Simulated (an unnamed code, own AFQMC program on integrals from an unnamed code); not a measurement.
# BC+ (singlet): AFQMC on the coupled-cluster ladder at distance B1–C2 = 4.151 Å, cc-pVDZ

Aim: compute BC+ (singlet) with auxiliary-field quantum Monte Carlo on the same integrals as coupled cluster, and set the energies side by side.

The runs use the unnamed code, Gaussian basis, and an in-house AFQMC program on its integrals; all values are calculated; cc-pVDZ, frozen cores.

The runs, in order: Full CI; PBE (unrestricted); CCSD(T) on RHF; Full CI; r2SCAN (unrestricted); PBE0 (unrestricted); CCSDT(Q) on RHF; B3LYP (unrestricted); wB97M-V (unrestricted); B2PLYP (unrestricted); CCSDTQ on RHF; Phaseless AFQMC, CISD trial on RHF; Phaseless AFQMC, single-determinant trial on RHF; Phaseless AFQMC, single-determinant trial on RHF; UHF; CCSD(T) on UHF; Full CI in the symmetry of the determinant; CCSDT(Q) on UHF; CCSDTQ on UHF; Phaseless AFQMC, CISD trial on UHF; Phaseless AFQMC, single-determinant trial on UHF; Phaseless AFQMC, single-determinant trial on UHF.

8 further runs of the same task are left out: 8 that didn't finish. Runs told in other sessions of the task aren't counted.

**1. The system**

The geometry derives from a PBE0/def2-TZVP stationary point (not a proven minimum). One bond is set to the value named and the two fragments are kept rigid.

2 atoms, charge 1, spin multiplicity 1.

Atoms are counted from 1 here; the program's logs count them from 0.

No contacts short enough for the rule that draws bonds.

**2. Full CI**

in.yaml reads:

```yaml
crystal:
  periodic: [false, false, false]
  atoms:
    - {symbol: B, position_ang: [0.000000, 0.000000, 0.000000]}
    - {symbol: C, position_ang: [0.000000, 0.000000, 4.151000]}
basis:
  gaussian: {orbitals: cc-pVDZ}
total_charge: 1
correlation: {method: fci, electrons: outside_noble_gas}
```

Command:

```bash
$ dft run in.yaml --threads 1 --pin off --events-out ev --progress --plain --max-ram 24576MiB --backend cuda --devices 0, --max-vram 18GiB
```

Log, cut to the lines that bear on the results:

```text
Functional definition: HF
  name "HF"
  cite "Fock, Z. Phys. 61, 126 (1930) doi:10.1007/BF01340294"
  parent pbe
[...]
461 factors; integrals over basis functions are off by at most 1.3e-7 eV
[...]
mean field -1682.78298866 eV, -61.8411342020 hartree, gradient 1.5e-6 eV, S^2 0.000000; 7 other end points of the search recorded, 0 dependent functions left out; unrestricted orbitals would lower it
[...]
determinant -1682.78298866 eV, -61.8411342020 hartree, with singles and doubles -1687.03602178 eV, -61.9974302864 hartree
determinant -1682.43837732 eV, -61.8284699688 hartree, with singles and doubles -1686.72430564 eV, -61.9859749294 hartree
determinant -1682.78298866 eV, -61.8411342020 hartree, with singles and doubles -1687.13038577 eV, -62.0008980991 hartree
determinant -1682.43837732 eV, -61.8284699688 hartree, with singles and doubles -1686.85500250 eV, -61.9907779506 hartree
unrestricted determinant -1684.40089533 eV, -61.9005911755 hartree, S^2 1.0134
2 core orbitals not correlated: weight in the atoms' cores, before any rotation towards them, 1.000 or more for the frozen orbitals, at most 0.000 for the correlated occupied ones
reference -1682.78298866 eV, -61.8411342020 hartree; 3, 3 occupied and 23, 23 virtual orbitals, 461 factors
state -1687.30303291 eV, -62.0072427645 hartree
Total energy: -1687.30303291 eV, -62.0072427645 hartree
```

It took 5.5 s on 1 × NVIDIA H100 80GB HBM3 with 1 thread of AMD EPYC 7R13 (Zen 3), shared host; peak host memory 1.5 GiB.

From the report: 1,690,944 determinants, symmetry A1.

**3. PBE (unrestricted)**

Edit in.yaml of step 2 so:

```diff
@@ -8,2 +8,4 @@
 total_charge: 1
-correlation: {method: fci, electrons: outside_noble_gas}
+magnetization: {spin_polarized: true, initial_magnetization: 0}
+hamiltonian: {xc: {name: PBE}}
+output: {orbitals: {seedname: orbitals}}
```

Command:

```bash
$ dft run in.yaml --threads 1 --pin off --events-out ev --progress --plain --max-ram 8192MiB --backend cpu
```

Log, cut to the lines that bear on the results:

```text
Functional definition: PBE
  name "PBE"
  cite "Perdew, Burke & Ernzerhof, Phys. Rev. Lett. 77, 3865 (1996) doi:10.1103/PhysRevLett.77.3865"
  parent pbe
[...]
334 factors; their error is unknown
[...]
mean field -1689.71767783 eV, -62.0959793284 hartree, gradient 2.0e-6 eV, S^2 1.004295; 16 other end points of the search recorded, 0 dependent functions left out
reference -1689.71770839 eV, -62.0959804514 hartree; 5, 5 occupied and 23, 23 virtual orbitals, 334 factors
Total energy: -1689.71770839 eV, -62.0959804514 hartree
```

Run time: 3.4 s. Hardware: 1 thread of AMD EPYC 7R13 (Zen 3), shared host; peak memory 1.5 GiB.

From the report: ⟨S²⟩ of the determinant 1.004 (pure singlet: 0.00). The determinant of PBE (⟨S²⟩ 1.00) is far from a pure spin state, so its energy mixes those of several spin states; that is harmless only where they are near-degenerate.

**4. CCSD(T) on RHF**

in.yaml reads:

```yaml
crystal:
  periodic: [false, false, false]
  atoms:
    - {symbol: B, position_ang: [0.000000, 0.000000, 0.000000]}
    - {symbol: C, position_ang: [0.000000, 0.000000, 4.151000]}
basis:
  gaussian: {orbitals: cc-pVDZ}
total_charge: 1
magnetization: {spin_polarized: false}
correlation: {method: ccsd_t, electrons: outside_noble_gas, hamiltonian_folder: ham}
```

Command:

```bash
$ dft run in.yaml --threads 1 --pin off --events-out ev --progress --plain --max-ram 24576MiB --backend cuda --devices 0, --max-vram 18GiB
```

Log, cut to the lines that bear on the results:

```text
Functional definition: HF
  name "HF"
  cite "Fock, Z. Phys. 61, 126 (1930) doi:10.1007/BF01340294"
  parent pbe
[...]
266 factors; integrals over basis functions are off by at most 5.0e-4 eV
[...]
mean field -1682.78298322 eV, -61.8411340020 hartree, gradient 1.4e-6 eV, S^2 0.000000; 7 other end points of the search recorded, 0 dependent functions left out; unrestricted orbitals would lower it
[...]
2 core orbitals not correlated: weight in the atoms' cores, before any rotation towards them, 1.000 or more for the frozen orbitals, at most 0.000 for the correlated occupied ones
reference -1682.78298322 eV, -61.8411340020 hartree; 3, 3 occupied and 23, 23 virtual orbitals, 266 factors
second order -2.71338028 eV of doubles, -0.00000000 eV of singles
cycle   1  -4.34738109 eV  change   -4.1e-6 eV  update   5.9e-6
perturbative correction -0.08301094 eV, -0.0030505959 hartree
Total energy: -1687.21337525 eV, -62.0039479062 hartree
```

Wall time 3.6 s (1 × NVIDIA H100 80GB HBM3 with 1 thread of AMD EPYC 7R13 (Zen 3), shared host); peak host memory 1.5 GiB.

From the report: correlation -4.4304 eV; T1 0.019; largest double amplitude 0.26.

This run also writes the integrals to the folder ham.

**5. Full CI**

in.yaml reads:

```yaml
hamiltonian:
  integrals:
    folder: ../ham
correlation: {method: fci}
```

Same command.

Log:

```text
Functional definition: HF
  name "HF"
  cite "Fock, Z. Phys. 61, 126 (1930) doi:10.1007/BF01340294"
  parent pbe
  exchange = exact_x
  correlation = 0
reference -1682.78298322 eV, -61.8411340020 hartree; 3, 3 occupied and 23, 23 virtual orbitals, 266 factors
state -1687.30300891 eV, -62.0072418822 hartree
Total energy: -1687.30300891 eV, -62.0072418822 hartree
```

Run time: 4.8 s. Hardware: 1 × NVIDIA H100 80GB HBM3 with 1 thread of AMD EPYC 7R13 (Zen 3), shared host; peak host memory 1.5 GiB.

From the report: 1,690,944 determinants.

**6. r2SCAN (unrestricted)**

in.yaml reads:

```yaml
crystal:
  periodic: [false, false, false]
  atoms:
    - {symbol: B, position_ang: [0.000000, 0.000000, 0.000000]}
    - {symbol: C, position_ang: [0.000000, 0.000000, 4.151000]}
basis:
  gaussian: {orbitals: cc-pVDZ}
total_charge: 1
magnetization: {spin_polarized: true, initial_magnetization: 0}
hamiltonian: {xc: {name: r2SCAN}}
```

Command:

```bash
$ dft run in.yaml --threads 1 --pin off --events-out ev --progress --plain --max-ram 8192MiB --backend cpu
```

Log, cut to the lines that bear on the results:

```text
Functional definition: r2SCAN
  name "r2SCAN"
  cite "Furness, Kaplan, Ning, Perdew & Sun, J. Phys. Chem. Lett. 11, 8208 (2020) doi:10.1021/acs.jpclett.0c02405"
  cite "Furness, Kaplan, Ning, Perdew & Sun, J. Phys. Chem. Lett. 11, 9248 (2020) doi:10.1021/acs.jpclett.0c03077"
  parent r2scan
[...]
334 factors; their error is unknown
[...]
mean field -1691.03080725 eV, -62.1442359447 hartree, gradient 1.7e-6 eV, S^2 1.008645; 18 other end points of the search recorded, 0 dependent functions left out
reference -1691.03081662 eV, -62.1442362888 hartree; 5, 5 occupied and 23, 23 virtual orbitals, 334 factors
Total energy: -1691.03081662 eV, -62.1442362888 hartree
```

Run time: 7.5 s. Hardware: 1 thread of AMD EPYC 7R13 (Zen 3), shared host; peak memory 1.5 GiB.

From the report: ⟨S²⟩ of the determinant 1.009 (pure singlet: 0.00). The determinant of r2SCAN (⟨S²⟩ 1.01) is far from a pure spin state, so its energy mixes those of several spin states; that is harmless only where they are near-degenerate.

**7. PBE0 (unrestricted)**

Edit in.yaml of step 6 so:

```diff
@@ -9,2 +9,3 @@
 magnetization: {spin_polarized: true, initial_magnetization: 0}
-hamiltonian: {xc: {name: r2SCAN}}
+hamiltonian: {xc: {name: PBE0}}
+output: {orbitals: {seedname: orbitals}}
```

Same command.

Log, cut to the lines that bear on the results:

```text
Functional definition: PBE0
  name "PBE0"
  cite "Adamo & Barone, J. Chem. Phys. 110, 6158 (1999) doi:10.1063/1.478522"
  cite "Perdew, Burke & Ernzerhof, Phys. Rev. Lett. 77, 3865 (1996) doi:10.1103/PhysRevLett.77.3865"
  parent pbe
[...]
266 factors; integrals over basis functions are off by at most 5.0e-4 eV
[...]
mean field -1689.81999371 eV, -62.0997393678 hartree, gradient 1.4e-6 eV, S^2 1.006012; 9 other end points of the search recorded, 0 dependent functions left out
reference -1689.82001643 eV, -62.0997402027 hartree; 5, 5 occupied and 23, 23 virtual orbitals, 266 factors
Total energy: -1689.82001643 eV, -62.0997402027 hartree
```

Wall time 1.8 s (1 thread of AMD EPYC 7R13 (Zen 3), shared host); peak memory 1.5 GiB.

From the report: ⟨S²⟩ of the determinant 1.006 (pure singlet: 0.00). The determinant of PBE0 (⟨S²⟩ 1.01) is far from a pure spin state, so its energy mixes those of several spin states; that is harmless only where they are near-degenerate.

**8. CCSDT(Q) on RHF**

in.yaml reads:

```yaml
crystal:
  periodic: [false, false, false]
  atoms:
    - {symbol: B, position_ang: [0.000000, 0.000000, 0.000000]}
    - {symbol: C, position_ang: [0.000000, 0.000000, 4.151000]}
basis:
  gaussian: {orbitals: cc-pVDZ}
total_charge: 1
magnetization: {spin_polarized: false}
correlation: {method: ccsdt_q, electrons: outside_noble_gas}
```

Command:

```bash
$ dft run in.yaml --threads 1 --pin off --events-out ev --progress --plain --max-ram 24576MiB --backend cuda --devices 0, --max-vram 18GiB
```

Log, cut to the lines that bear on the results:

```text
Functional definition: HF
  name "HF"
  cite "Fock, Z. Phys. 61, 126 (1930) doi:10.1007/BF01340294"
  parent pbe
[...]
461 factors; integrals over basis functions are off by at most 1.3e-7 eV
[...]
mean field -1682.78298866 eV, -61.8411342020 hartree, gradient 1.5e-6 eV, S^2 0.000000; 7 other end points of the search recorded, 0 dependent functions left out; unrestricted orbitals would lower it
[...]
reference -1682.78298866 eV, -61.8411342020 hartree; 3, 3 occupied and 23, 23 virtual orbitals, 461 factors
second order -2.71340460 eV of doubles, -0.00000000 eV of singles
cycle   1  -3.55113530 eV  change   -8.4e-1 eV  update   1.1e-1
[...]
cycle  11  -4.45509118 eV  change    1.2e-7 eV  update   1.9e-7
perturbative correction -0.03107370 eV, -0.0011419375 hartree
Total energy: -1687.26915354 eV, -62.0059977207 hartree
```

Run time: 6 s. Hardware: 1 × NVIDIA H100 80GB HBM3 with 1 thread of AMD EPYC 7R13 (Zen 3), shared host; peak host memory 1.5 GiB.

From the report: correlation -4.4862 eV; T1 0.027; largest double amplitude 0.30.

**9. B3LYP (unrestricted)**

Edit in.yaml of step 8 so:

```diff
@@ -8,3 +8,3 @@
 total_charge: 1
-magnetization: {spin_polarized: false}
-correlation: {method: ccsdt_q, electrons: outside_noble_gas}
+magnetization: {spin_polarized: true, initial_magnetization: 0}
+hamiltonian: {xc: {name: B3LYP}}
```

Command:

```bash
$ dft run in.yaml --threads 1 --pin off --events-out ev --progress --plain --max-ram 8192MiB --backend cpu
```

Log, cut to the lines that bear on the results:

```text
Functional definition: B3LYP
  name "B3LYP"
  cite "Stephens, Devlin, Chabalowski & Frisch, J. Phys. Chem. 98, 11623 (1994) doi:10.1021/j100096a001"
  cite "Becke, Phys. Rev. A 38, 3098 (1988) doi:10.1103/PhysRevA.38.3098"
  cite "Lee, Yang & Parr, Phys. Rev. B 37, 785 (1988) doi:10.1103/PhysRevB.37.785"
  cite "Vosko, Wilk & Nusair, Can. J. Phys. 58, 1200 (1980) doi:10.1139/p80-159"
[...]
266 factors; integrals over basis functions are off by at most 5.0e-4 eV
[...]
mean field -1692.52238814 eV, -62.1990505311 hartree, gradient 3.4e-6 eV, S^2 1.004835; 12 other end points of the search recorded, 0 dependent functions left out
reference -1692.52259273 eV, -62.1990580497 hartree; 5, 5 occupied and 23, 23 virtual orbitals, 266 factors
Total energy: -1692.52259273 eV, -62.1990580497 hartree
```

Run time: 2.1 s. Hardware: 1 thread of AMD EPYC 7R13 (Zen 3), shared host; peak memory 1.5 GiB.

From the report: ⟨S²⟩ of the determinant 1.005 (pure singlet: 0.00). The determinant of B3LYP (⟨S²⟩ 1.00) is far from a pure spin state, so its energy mixes those of several spin states; that is harmless only where they are near-degenerate.

**10. wB97M-V (unrestricted)**

Edit in.yaml of step 9 so:

```diff
@@ -9,2 +9,3 @@
 magnetization: {spin_polarized: true, initial_magnetization: 0}
-hamiltonian: {xc: {name: B3LYP}}
+hamiltonian: {xc: {name: wB97M-V}}
+output: {orbitals: {seedname: orbitals}}
```

Same command.

Log, cut to the lines that bear on the results:

```text
Functional definition: wB97M-V
  name "wB97M-V"
  cite "Mardirossian & Head-Gordon, J. Chem. Phys. 144, 214110 (2016) doi:10.1063/1.4952647"
  cite "Becke, J. Chem. Phys. 107, 8554 (1997) doi:10.1063/1.475007"
  cite "Vydrov & Van Voorhis, J. Chem. Phys. 133, 244103 (2010) doi:10.1063/1.3521275"
  # Of w^i u^j: cxij and so on, Table III.
[...]
  gx(w, u) = 1 - cx + cx01*u + cx10*w
[...]
266 factors; integrals over basis functions are off by at most 5.0e-4 eV
85 factors; integrals over basis functions are off by at most 5.4e-5 eV
[...]
mean field -1691.63115440 eV, -62.1662982954 hartree, gradient 2.1e-6 eV, S^2 1.002609; 7 other end points of the search recorded, 0 dependent functions left out
reference -1691.63118655 eV, -62.1662994769 hartree; 5, 5 occupied and 23, 23 virtual orbitals, 266 factors
Total energy: -1691.63118655 eV, -62.1662994769 hartree
```

It took 3.9 s on 1 thread of AMD EPYC 7R13 (Zen 3), shared host; peak memory 1.5 GiB.

From the report: ⟨S²⟩ of the determinant 1.003 (pure singlet: 0.00). The determinant of wB97M-V (⟨S²⟩ 1.00) is far from a pure spin state, so its energy mixes those of several spin states; that is harmless only where they are near-degenerate.

[end of part 1 of 3]
